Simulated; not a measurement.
A calculation on bcc Rb returned lattice constant a 5.734 Å, bulk modulus 2.70 GPa.

For reference: lattice constant a 5.576 Å (measured, low-temperature or extrapolated to 0 K; zero-point anharmonic expansion removed; as tabulated in Csonka et al. (2009), arXiv:0903.4037); bulk modulus 2.92 GPa (measured, corrected for temperature and zero-point phonon effects, our sources range from 2.92 to 3.60; as tabulated in Levämäki et al. (2014), arXiv:1402.3671).

Problem. Which level of theory produced these numbers?
A) r²SCAN+rVV10
B) Hartree–Fock
C) PBE0
D) LDA

Solution. C, PBE0

The others give: Hartree–Fock 6.280 Å, 1.63 GPa; r²SCAN+rVV10 5.683 Å, 2.79 GPa; LDA 5.376 Å, 3.58 GPa.

Unless a cell is named, each level is at its own relaxed cell (Hartree–Fock 123.82, LDA 77.70, PBE0 94.28, r²SCAN+rVV10 91.78 Å³/atom).

Caveats: Hartree–Fock's lattice constant is over a tenth larger than the measured one in the same bcc phase, as it leaves out electron correlation, which adds to the binding. The program's density-functional and Hartree–Fock values are scalar-relativistic unless marked +SOC, with PAW data made under PBE.
